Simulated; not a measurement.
# SiN+ (triplet): wave-function methods side by side at distance Si1–N2 = 2.006 Å, 6-31G, part 2 of 2

Gaussian basis; 6-31G, core rule «outside noble gas», up to 6 orbitals frozen. The steps go on from the part before.

### Step 12. CASSCF and MRCISD+Q, 4 electrons in 4 orbitals

in.yaml

```yaml
crystal:
  periodic: [false, false, false]
  atoms:
    - {symbol: Si, position_ang: [0.000000, 0.000000, 0.000000]}
    - {symbol: N, position_ang: [0.000000, 0.000000, 2.006000]}
basis:
  gaussian: {orbitals: 6-31G}
total_charge: 1
magnetization: {spin_polarized: false, initial_magnetization: 2}
correlation: {method: fic_mrcisd_q, electrons: outside_noble_gas, active_space: {window: {electrons: 4, orbitals: 4}}}
```

Command:

```bash
$ dft run in.yaml --threads 1 --pin off --events-out ev --progress --plain --max-ram 2393MiB
```

Output, cut to the lines that bear on the results:

```text
Functional definition: HF
  name "HF"
  cite "Fock, Z. Phys. 61, 126 (1930) doi:10.1007/BF01340294"
  parent pbe
[...]
272 factors; integrals over basis functions are off by at most 1.3e-4 eV
[...]
mean field -9331.02814830 eV, -342.9089596521 hartree, gradient 3.0e-6 eV, S^2 2.000000; 12 other end points of the search recorded, 0 dependent functions left out
reference -9331.02814830 eV, -342.9089596521 hartree; 11, 9 occupied and 11, 13 virtual orbitals, 272 factors
state -9331.88669429 eV, -342.9405106353 hartree
contracted CI cycle   1: correlation 0.00000000 eV, 0.0000000000 hartree, residual 1.06e1 eV
contracted CI cycle   2: correlation -2.16458864 eV, -0.0795471655 hartree, residual 2.63e0 eV
contracted CI cycle   3: correlation -2.33425544 eV, -0.0857823051 hartree, residual 8.40e-1 eV
[...]
contracted CI cycle   5: correlation -2.75447041 eV, -0.1012249206 hartree, residual 1.54e-1 eV
contracted CI cycle   6: correlation -2.75525927 eV, -0.1012539105 hartree, residual 8.03e-2 eV
contracted CI cycle   7: correlation -2.75546730 eV, -0.1012615555 hartree, residual 3.58e-2 eV
contracted CI cycle   8: correlation -2.75550992 eV, -0.1012631219 hartree, residual 1.41e-2 eV
contracted CI cycle   9: correlation -2.75551645 eV, -0.1012633620 hartree, residual 5.76e-3 eV
contracted CI cycle  10: correlation -2.75551760 eV, -0.1012634040 hartree, residual 2.75e-3 eV
contracted CI cycle  11: correlation -2.75551785 eV, -0.1012634131 hartree, residual 1.25e-3 eV
contracted CI cycle  12: correlation -2.75551790 eV, -0.1012634152 hartree, residual 5.69e-4 eV
state -9331.41286048 eV, -342.9230975639 hartree; corrected -9334.40847896 eV, -343.0331845123 hartree
state -9331.88669429 eV, -342.9405106353 hartree; corrected -9334.43618846 eV, -343.0342028179 hartree
Total energy: -9334.43618846 eV, -343.0342028179 hartree
```

It took 1.3 s on 1 thread of Arm Neoverse V1, shared host.

From the report: 10 determinants; active occupations 1.92, 1.00, 1.00, 0.08.

### Step 13. CASSCF and NEVPT2, 4 electrons in 4 orbitals

in.yaml: that of step 12 with these lines changed.

```diff
@@ -9,2 +9,2 @@
 magnetization: {spin_polarized: false, initial_magnetization: 2}
-correlation: {method: fic_mrcisd_q, electrons: outside_noble_gas, active_space: {window: {electrons: 4, orbitals: 4}}}
+correlation: {method: sc_nevpt2, electrons: outside_noble_gas, active_space: {window: {electrons: 4, orbitals: 4}}}
```

Same command.

Output, cut to the lines that bear on the results:

```text
Functional definition: HF
  name "HF"
  cite "Fock, Z. Phys. 61, 126 (1930) doi:10.1007/BF01340294"
  parent pbe
[...]
272 factors; integrals over basis functions are off by at most 1.3e-4 eV
[...]
mean field -9331.02814830 eV, -342.9089596521 hartree, gradient 3.0e-6 eV, S^2 2.000000; 12 other end points of the search recorded, 0 dependent functions left out
reference -9331.02814830 eV, -342.9089596521 hartree; 11, 9 occupied and 11, 13 virtual orbitals, 272 factors
state -9331.88669429 eV, -342.9405106353 hartree
state -9331.88669429 eV, -342.9405106353 hartree; corrected -9333.65412660 eV, -343.0054625744 hartree
state -9331.41286048 eV, -342.9230975639 hartree
state -9331.41286048 eV, -342.9230975639 hartree; corrected -9333.57803790 eV, -343.0026663663 hartree
state -9331.88669429 eV, -342.9405106353 hartree; corrected -9333.65412660 eV, -343.0054625744 hartree
Total energy: -9333.65412660 eV, -343.0054625744 hartree
```

Run time: 0.69 s. Hardware: 1 thread of Arm Neoverse V1, shared host.

From the report: 10 determinants; active occupations 1.92, 1.00, 1.00, 0.08.

### Step 14. CASSCF and MRCISD+Q, 8 electrons in 8 orbitals

in.yaml

```yaml
crystal:
  periodic: [false, false, false]
  atoms:
    - {symbol: Si, position_ang: [0.000000, 0.000000, 0.000000]}
    - {symbol: N, position_ang: [0.000000, 0.000000, 2.006000]}
basis:
  gaussian: {orbitals: 6-31G}
total_charge: 1
magnetization: {spin_polarized: false, initial_magnetization: 2}
correlation: {method: fic_mrcisd_q, electrons: outside_noble_gas, active_space: {window: {electrons: 8, orbitals: 8}, shells: [{species: "N", l: s, shell: 2}, {species: "N", l: p, shell: 2}, {species: Si, l: s, shell: 3}, {species: Si, l: p, shell: 3}]}}
```

Launched as before.

Output, cut to the lines that bear on the results:

```text
Functional definition: HF
  name "HF"
  cite "Fock, Z. Phys. 61, 126 (1930) doi:10.1007/BF01340294"
  parent pbe
[...]
456 factors; integrals over basis functions are off by at most 4.8e-8 eV
[...]
mean field -9331.02818097 eV, -342.9089608526 hartree, gradient 3.0e-6 eV, S^2 2.000000; 12 other end points of the search recorded, 0 dependent functions left out
reference -9331.02818097 eV, -342.9089608526 hartree; 11, 9 occupied and 11, 13 virtual orbitals, 456 factors
state -9333.12040518 eV, -342.9858486742 hartree
contracted CI cycle   1: correlation 0.00000000 eV, 0.0000000000 hartree, residual 9.08e0 eV
contracted CI cycle   2: correlation -1.23098537 eV, -0.0452378780 hartree, residual 1.88e0 eV
contracted CI cycle   3: correlation -1.28318502 eV, -0.0471561797 hartree, residual 4.17e-1 eV
contracted CI cycle   4: correlation -1.28592176 eV, -0.0472567532 hartree, residual 1.02e-1 eV
contracted CI cycle   5: correlation -1.28608124 eV, -0.0472626140 hartree, residual 2.57e-2 eV
contracted CI cycle   6: correlation -1.28609140 eV, -0.0472629874 hartree, residual 6.61e-3 eV
contracted CI cycle   7: correlation -1.28609214 eV, -0.0472630143 hartree, residual 1.57e-3 eV
contracted CI cycle   8: correlation -1.28609218 eV, -0.0472630159 hartree, residual 3.61e-4 eV
state -9333.12040518 eV, -342.9858486742 hartree; corrected -9334.43660033 eV, -343.0342179538 hartree
Total energy: -9334.43660033 eV, -343.0342179538 hartree
Checks for a lower state left out: starts, orbital_swaps
```

It took 3.2 s on 1 thread of Arm Neoverse V1, shared host.

From the report: 1,184 determinants; active occupations 1.99, 1.94, 1.91, 0.99, 0.99, 0.09, 0.05, 0.05.

### Step 15. CASSCF and NEVPT2, 8 electrons in 8 orbitals

in.yaml

```yaml
crystal:
  periodic: [false, false, false]
  atoms:
    - {symbol: Si, position_ang: [0.000000, 0.000000, 0.000000]}
    - {symbol: N, position_ang: [0.000000, 0.000000, 2.006000]}
basis:
  gaussian: {orbitals: 6-31G}
total_charge: 1
magnetization: {spin_polarized: false, initial_magnetization: 2}
correlation: {method: sc_nevpt2, electrons: outside_noble_gas, active_space: {window: {electrons: 8, orbitals: 8}, shells: [{species: "N", l: s, shell: 2}, {species: "N", l: p, shell: 2}, {species: Si, l: s, shell: 3}, {species: Si, l: p, shell: 3}]}}
```

Same command.

Output, cut to the lines that bear on the results:

```text
Functional definition: HF
  name "HF"
  cite "Fock, Z. Phys. 61, 126 (1930) doi:10.1007/BF01340294"
  parent pbe
[...]
456 factors; integrals over basis functions are off by at most 4.8e-8 eV
[...]
mean field -9331.02818097 eV, -342.9089608526 hartree, gradient 3.0e-6 eV, S^2 2.000000; 12 other end points of the search recorded, 0 dependent functions left out
reference -9331.02818097 eV, -342.9089608526 hartree; 11, 9 occupied and 11, 13 virtual orbitals, 456 factors
state -9333.12040518 eV, -342.9858486742 hartree
state -9333.12040518 eV, -342.9858486742 hartree; corrected -9334.14305272 eV, -343.0234302781 hartree
Total energy: -9334.14305272 eV, -343.0234302781 hartree
Checks for a lower state left out: starts, orbital_swaps
```

Wall time 2.5 s (1 thread of Arm Neoverse V1, shared host).

From the report: 1,184 determinants; active occupations 1.99, 1.94, 1.91, 0.99, 0.99, 0.09, 0.05, 0.05.

### Step 16. Full CI

in.yaml

```yaml
crystal:
  periodic: [false, false, false]
  atoms:
    - {symbol: Si, position_ang: [0.000000, 0.000000, 0.000000]}
    - {symbol: N, position_ang: [0.000000, 0.000000, 2.006000]}
basis:
  gaussian: {orbitals: 6-31G}
total_charge: 1
magnetization: {spin_polarized: false, initial_magnetization: 2}
correlation: {method: fci, electrons: outside_noble_gas}
```

Launched as before.

Output, cut to the lines that bear on the results:

```text
Functional definition: HF
  name "HF"
  cite "Fock, Z. Phys. 61, 126 (1930) doi:10.1007/BF01340294"
  parent pbe
[...]
456 factors; integrals over basis functions are off by at most 4.8e-8 eV
[...]
mean field -9331.02818097 eV, -342.9089608526 hartree, gradient 3.0e-6 eV, S^2 2.000000; 12 other end points of the search recorded, 0 dependent functions left out
[...]
determinant -9331.02818097 eV, -342.9089608526 hartree, with singles and doubles -9334.32865157 eV, -343.0302509099 hartree
determinant -9329.75162530 eV, -342.8620482971 hartree, with singles and doubles -9333.89305792 eV, -343.0142431386 hartree
determinant -9331.02818097 eV, -342.9089608526 hartree, with singles and doubles -9334.32952880 eV, -343.0302831474 hartree
determinant -9329.75162530 eV, -342.8620482971 hartree, with singles and doubles -9333.90334779 eV, -343.0146212843 hartree
unrestricted determinant -9331.40143948 eV, -342.9226778499 hartree, S^2 2.8823
6 core orbitals not correlated: weight in the atoms' cores, before any rotation towards them, 1.000 or more for the frozen orbitals, at most 0.000 for the correlated occupied ones
reference -9331.02818097 eV, -342.9089608526 hartree; 5, 3 occupied and 11, 13 virtual orbitals, 456 factors
state -9334.45323895 eV, -343.0348294117 hartree
Total energy: -9334.45323895 eV, -343.0348294117 hartree
```

It took 6.5 s on 1 thread of Arm Neoverse V1, shared host.

From the report: 827,648 determinants, symmetry A2.

### Step 17. How many determinants matter

Natural occupations of the FCI state about the gap (report; correlated orbitals 1 to 10): 1.980, 1.936, 1.894, 0.985, 0.985, 0.086, 0.050, 0.050, 0.011, 0.006. The count of effectively unpaired electrons, Σ n²(2 − n)², is 2.10; a single determinant of this spin has 2.

### Step 18. Misses and costs

The yardstick is full CI for this spin, exact in this basis with these frozen cores. Rows without a time are mean-field rows or come out of runs for another level: lower rungs of the coupled-cluster runs, CASSCF and MRCISD of the multireference runs, or the Hartree-Fock search.

Differences are taken before rounding.

```csv
method,energy from the lowest ROHF (kJ/mol),from FCI (kJ/mol),time
ROHF,0.0,+330.5,
RMP2,-243.9,+86.6,
UMP2,-235.9,+94.6,
CISD,-301.8,+28.7,0.81 s
RCCSD,-318.5,+11.9,
UCCSD,-319.6,+10.9,
RCCSD(T),-326.4,+4.0,1.3 s
UCCSD(T),-326.5,+4.0,1.8 s
BCCD(T),-326.3,+4.2,1.4 s
RCCSDT,-329.3,+1.1,
UCCSDT,-329.6,+0.9,
CISDTQ,-329.7,+0.8,2.7 s
RCCSDT(Q),-330.4,+0.1,3.9 s
UCCSDT(Q),-330.7,-0.2,4.1 s
RCCSDTQ,-330.5,0.0,22 s
UCCSDTQ,-330.5,-0.1,23 s
CASSCF pair,-82.8,+247.6,
NEVPT2 pair,-253.4,+77.1,0.69 s
MRCISD pair,-310.1,+20.4,
MRCISD+Q pair,-328.8,+1.6,1.3 s
CASSCF valence,-201.9,+128.6,
NEVPT2 valence,-300.5,+29.9,2.5 s
MRCISD valence,-326.0,+4.5,
MRCISD+Q valence,-328.9,+1.6,3.2 s
FCI,-330.5,0,6.5 s
```

Among the levels timed on like hardware and quicker than the yardstick, those that no quicker one beats, quickest first: NEVPT2 pair (0.69 s, +77.1 kJ/mol); CISD (0.81 s, +28.7 kJ/mol); RCCSD(T) (1.3 s, +4.0 kJ/mol); MRCISD+Q pair (1.3 s, +1.6 kJ/mol); CISDTQ (2.7 s, +0.8 kJ/mol); RCCSDT(Q) (3.9 s, +0.1 kJ/mol).

Left out of the table: UHF (another determinant or state than the rows shown).

### Step 19. Outcome

What follows sums up all 2 parts.

| quantity | value |
| --- | --- |
| FCI from the ROHF energy | -3.4251 eV |
| RMP2 from FCI | +86.6 kJ/mol |
| UMP2 from FCI | +94.6 kJ/mol |
| RCCSD from FCI | +11.9 kJ/mol |
| RCCSD(T) from FCI | +4.0 kJ/mol |
| UCCSD(T) from FCI | +4.0 kJ/mol |
| RCCSDT(Q) from FCI | +0.1 kJ/mol |
| UCCSDT(Q) from FCI | -0.2 kJ/mol |
| NEVPT2 pair from FCI | +77.1 kJ/mol |
| MRCISD+Q pair from FCI | +1.6 kJ/mol |
| NEVPT2 valence from FCI | +29.9 kJ/mol |
| levels within 1 kcal/mol (43 meV) | RCCSD(T), UCCSD(T), BCCD(T), RCCSDT, UCCSDT, CISDTQ, RCCSDT(Q), UCCSDT(Q), RCCSDTQ, UCCSDTQ, MRCISD+Q pair, MRCISD+Q valence |
| T1 diagnostic | 0.041 |
| effectively unpaired electrons | 2.10 |

In words: RCCSD(T) lands +4.0 kJ/mol from the yardstick (1.2 % of the correlation energy). UCCSDT(Q) falls below full CI: unrestricted runs freeze a spin-polarised core, another one than full CI's, and coupled cluster isn't variational. The occupations are near whole numbers, but T1 = 0.041 shows that the orbitals relax strongly. Of the multireference levels listed MRCISD+Q valence comes nearest in total energy (+1.6 kJ/mol), which doesn't show that its space is the better one. These misses are within one basis, not against nature; the frozen cores of restricted and unrestricted runs differ, which can shift their rows.

Levels on UHF freeze UHF's core orbitals, full CI those of ROHF, so the U rows can settle a little off it for that reason alone.

With open shells the CI space here admits some higher excitations, so it is larger than plain CISD.

For cost: RCCSDT(Q) gets within 0.1 kJ/mol in 3.9 s, where FCI took 6.5 s; the quickest level in the cost chart, NEVPT2 pair, takes 0.69 s and misses by 77.1 kJ/mol.
